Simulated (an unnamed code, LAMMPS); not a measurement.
# Bulk modulus B0 of antiferromagnetic bcc Cr: levels of theory against measurement

Reference value: 194 GPa (measured, corrected for temperature and zero-point phonon effects, sources range from 174 to 205; as tabulated in Levämäki et al. (2014), arXiv:1402.3671).

```json
[
 {"level (code)": "Lennard-Jones uff-vdw (LAMMPS)", "value (GPa)": "0.4", "cell (Å³/atom)": "18.37", "error (%)": "-100"},
 {"level (code)": "MEAM library.meam-Cr (LAMMPS)", "value (GPa)": "159", "cell (Å³/atom)": "12.01", "error (%)": "-18.0"},
 {"level (code)": "PBE (unnamed code)", "value (GPa)": "183", "cell (Å³/atom)": "11.77", "error (%)": "-5.7"},
 {"level (code)": "r²SCAN (unnamed code)", "value (GPa)": "107", "cell (Å³/atom)": "12.98", "error (%)": "-45"},
 {"level (code)": "HSE06 (unnamed code)", "value (GPa)": "89.2", "cell (Å³/atom)": "14.27", "error (%)": "-54"},
 {"level (code)": "PBE0 (unnamed code)", "value (GPa)": "101", "cell (Å³/atom)": "14.11", "error (%)": "-48"}
]
```

Leaving aside Lennard-Jones uff-vdw, MEAM library.meam-Cr, which can be fitted to such values or carry a doubt: Of these levels PBE (-5.7 %) comes nearest. HSE06 (-54 %) misses by most. The large misses of HSE06 and PBE0 go with a high-moment state: about 3.2 μB per atom, against 1.0 μB under PBE, in a much larger cell. PBE0 even opens a gap of 0.4 eV, though chromium is a metal. r²SCAN's cell is also larger than PBE's, and softer.

Spin-polarised runs: PBE (opposed moments), r²SCAN (opposed moments), HSE06 (opposed moments), PBE0 (opposed moments). Lennard-Jones uff-vdw: this is a force field's van der Waals term alone, without bonds or charges. Lennard-Jones uff-vdw: pair potentials favour close packing, so symmetry can be all that holds this lattice. PBE, r²SCAN, HSE06, PBE0: the commensurate order stands in for chromium's spin-density wave. HSE06, PBE0: the cell is over a tenth larger than the published one. Each level is taken at its own relaxed cell. Cutoffs and k meshes differ between the levels. The unnamed code's density-functional and Hartree–Fock values are scalar-relativistic unless marked +SOC, with PAW data made under PBE.

Empirical potentials (MEAM library.meam-Cr) are fitted to chosen data, which need not cover the solid at hand: agreement can be built in, and what lay outside the fit can be far off.

Differences are worked out from the printed values.

The unnamed code is a first-principles code.
